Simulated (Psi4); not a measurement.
# PH3 (phosphine) at PBE/aug-cc-pVTZ

Aim: the energy change on altering one bond length of PH3 (phosphine) at PBE/aug-cc-pVTZ, from 2 runs. 

Program for the calculation: Psi4 1.11.

**What was measured.**

From NIST CCCBDB, for the gas: dipole moment 0.58 D.

The runs below are set against these values where they give the same quantity.

### Step 1. Starting point

The species is PH3 (4 atoms), meant as a singlet with charge 0. SMILES: `P`. The coordinates come from a PBE0-D4/def2-TZVP relaxation.

Bond lengths: P1–H2 1.420 Å, P1–H3 1.420 Å, P1–H4 1.420 Å. Angles: H2–P1–H3 93.1°, H2–P1–H4 93.1°, H3–P1–H4 93.1°.

### Step 2. A single-point energy at PBE/aug-cc-pVTZ

input.dat

```
memory 1600 mb

molecule molecule1 {
  0 1
  P      0.65384524    -0.61699558    -0.62890085
  H      1.19222821    -0.06425069     1.94074873
  H     -1.90011962    -1.25288842    -0.10809233
  H      0.05423514     1.93413469    -1.20356657
  units au
  symmetry c1
  no_reorient
  no_com
}

set reference rks
set puream true
set e_convergence 1e-09
set d_convergence 1e-08
set scf_type pk
set dft_radial_points 99
set dft_spherical_points 590

result, w = energy('pbe/aug-cc-pVTZ', return_wfn=True)
oeprop(w, 'QUADRUPOLE', 'DIPOLE', 'MULLIKEN_CHARGES')
print_variables()
```

Started as:

```
$ psi4 -i input.dat -o output.dat -n 1
```

output.dat:

```text
[...]
  Running in c1 symmetry.
[...]
  Nuclear repulsion =   17.542621848700300
[...]
  Multiplicity = 1
[...]
  Nalpha       = 9
  Nbeta        = 9
[...]
    Number of basis functions: 119
[...]
   @RKS iter   1:  -342.90114972680669   -1.78693e-01   3.41336e-03 ADIIS/DIIS
[...]
   @RKS iter   9:  -342.98657502102259   -3.18323e-12   7.45934e-09 DIIS
[...]
    Orbital Energies [Eh]
    ---------------------
    Doubly Occupied:
       1A    -76.328643     2A     -6.309358     3A     -4.526939
       4A     -4.526939     5A     -4.522391     6A     -0.588224
       7A     -0.346213     8A     -0.346181     9A     -0.247157
[...]
  @RKS Final Energy:  -342.98657502102259
   => Energetics <=
    Nuclear Repulsion Energy =             17.5426218487002998
    One-Electron Energy =                -508.4844714252947142
    Two-Electron Energy =                 172.0819587260151025
    DFT Exchange-Correlation Energy =     -24.1266841704433155
    Empirical Dispersion Energy =           0.0000000000000000
    VV10 Nonlocal Energy =                  0.0000000000000000
    Total Energy =                       -342.9865750210225883
[...]
 Multipole Moments:
 ------------------------------------------------------------------------------------
     Multipole            Electronic (a.u.)      Nuclear  (a.u.)        Total (a.u.)
 ------------------------------------------------------------------------------------
 L = 1.  Multiply by 2.5417464519 to convert [e a0] to [Debye]
 Dipole X            :         -9.3019056            9.1540223           -0.1478833
 Dipole Y            :          8.7775255           -8.6379381            0.1395874
 Dipole Z            :          8.9466212           -8.8044229            0.1421982
 Magnitude           :                                                    0.2481420
 L = 2.  Multiply by 1.3450342976 to convert [e a0^2] to [Debye ang]
 Quadrupole XX       :        -23.2045352           11.4475081          -11.7570271
 Quadrupole XY       :          4.3268326           -3.6423599            0.6844727
[...]
  Mulliken Charges: (a.u.)
   Center  Symbol    Alpha    Beta     Spin     Total
       1     P     7.56184  7.56184  0.00000 -0.12367
       2     H     0.47939  0.47939  0.00000  0.04122
       3     H     0.47939  0.47939  0.00000  0.04122
       4     H     0.47938  0.47938  0.00000  0.04124
   Total alpha =  9.00000, Total beta =  9.00000, Total charge = -0.00000
  Variable Map:
  ----------------------------------------------------------------------------
  "CURRENT ENERGY"              =>    -342.986575021023
  "CURRENT REFERENCE ENERGY"    =>    -342.986575021023
[...]
```

Wall time 26 s (1 thread of Intel Xeon Platinum 8259CL at 2.50GHz (Skylake/Cascade Lake), shared host); peak memory 0.9 GiB.

### Step 3. The distorted shape: energy and gradient at PBE/aug-cc-pVTZ

h3p.xyz

```xyz
4
H3P
P      0.504648    -1.001493    -0.180752
H      0.789548    -0.708993     1.179048
H     -0.846852    -1.337993     0.094848
H      0.028700     1.023500    -0.636900
```

job.py

```python
import psi4

psi4.set_memory(1600000000)
psi4.set_num_threads(1)
psi4.set_output_file('run.log', False)

with open('h3p.xyz') as f:
    atoms = ''.join(f.readlines()[2:])
mol = psi4.geometry('0 1\n' + atoms + 'symmetry c1\nno_reorient\nno_com')

psi4.set_options({
    'puream': True,
    'e_convergence': 1e-09,
    'd_convergence': 1e-08,
    'scf_type': 'pk',
    'dft_radial_points': 99,
    'dft_spherical_points': 590,
})

e_tot, wfn = psi4.gradient('pbe/aug-cc-pVTZ', return_wfn=True)
print('gradient / Eh bohr^-1')
print(e_tot.np.round(6))
print(f'energy = {wfn.energy():.10f} Eh')
```

Started as:

```
$ python job.py
```

run.log:

```text
[...]
  Running in c1 symmetry.
[...]
  Nuclear repulsion =   15.569137306333706
[...]
  Multiplicity = 1
[...]
  Nalpha       = 9
  Nbeta        = 9
[...]
    Number of basis functions: 119
[...]
   @RKS iter   1:  -342.81579221713457   -2.28815e-01   3.50227e-03 ADIIS/DIIS
[...]
   @RKS iter  10:  -342.91926621492030   -3.59250e-11   6.16303e-09 DIIS
[...]
    Orbital Energies [Eh]
    ---------------------
    Doubly Occupied:
       1A    -76.363466     2A     -6.337973     3A     -4.557709
       4A     -4.554764     5A     -4.551129     6A     -0.577166
       7A     -0.354991     8A     -0.293644     9A     -0.252529
[...]
  @RKS Final Energy:  -342.91926621492030
   => Energetics <=
    Nuclear Repulsion Energy =             15.5691373063337064
    One-Electron Energy =                -504.2824496849634670
    Two-Electron Energy =                 169.8006799678136929
    DFT Exchange-Correlation Energy =     -24.0066338041042115
    Empirical Dispersion Energy =           0.0000000000000000
    VV10 Nonlocal Energy =                  0.0000000000000000
    Total Energy =                       -342.9192662149202988
[...]
 Multipole Moments:
 ------------------------------------------------------------------------------------
     Multipole            Electronic (a.u.)      Nuclear  (a.u.)        Total (a.u.)
 ------------------------------------------------------------------------------------
 L = 1.  Multiply by 2.5417464519 to convert [e a0] to [Debye]
 Dipole X            :        -14.3375798           14.2506439           -0.0869359
 Dipole Y            :         30.1504395          -30.3223205           -0.1718810
 Dipole Z            :          4.1507249           -3.9198287            0.2308962
 Magnitude           :                                                    0.3006892
[...]
  -Total Gradient:
     Atom            X                  Y                   Z
    ------   -----------------  -----------------  -----------------
       1        0.005053793866    -0.052475757038     0.022795560643
       2        0.000795274903    -0.003519311800    -0.005701108067
       3        0.006266035336    -0.001421529731    -0.002081785838
       4       -0.012115022965     0.057416714081    -0.015012856251
[...]
```

The script printed:

```text
gradient / Eh bohr^-1
[[ 0.005054 -0.052476  0.022796]
 [ 0.000795 -0.003519 -0.005701]
 [ 0.006266 -0.001422 -0.002082]
 [-0.012115  0.057417 -0.015013]]
energy = -342.9192662149 Eh
```

Wall time 45 s (1 thread of Intel Xeon Platinum 8259CL at 2.50GHz (Skylake/Cascade Lake), shared host); peak memory 0.9 GiB.

### Step 4. Results

Level: PBE/aug-cc-pVTZ.

| quantity | value |
| --- | --- |
| first shape: total energy | -342.98658 Eh |
| first shape: dipole moment | 0.63 D |
| first shape: HOMO energy | -6.73 eV |
| first shape: LUMO energy | -0.65 eV |
| first shape: HOMO–LUMO gap | 6.07 eV |
| distorted shape: total energy | -342.91927 Eh |
| distorted shape: dipole moment | 0.76 D |
| distorted shape: HOMO energy | -6.87 eV |
| distorted shape: LUMO energy | -3.14 eV |
| distorted shape: HOMO–LUMO gap | 3.74 eV |
| distorted shape: largest force on an atom | 3.115 eV/Å |
| energy change with the P1–H4 bond stretched from 1.420 to 2.130 Å | 1.832 eV |

In words: One bond (distorted shape) is far stretched, which a spin-restricted single reference describes badly; a broken-symmetry solution may lie lower. With the P1–H4 bond stretched from 1.420 to 2.130 Å the energy rises by 1.83 eV (42 kcal/mol). The first shape isn't relaxed at this level, so the change isn't measured from a minimum. A restricted reference can't describe the breaking bond well at this length. Mulliken charges (first shape) run from -0.12 on P1 to +0.04 on H4; in a basis this large or diffuse they mean little. Experiment gives 0.58 D for the dipole moment (NIST CCCBDB), so the computed value is 0.05 D (9 %) too high.
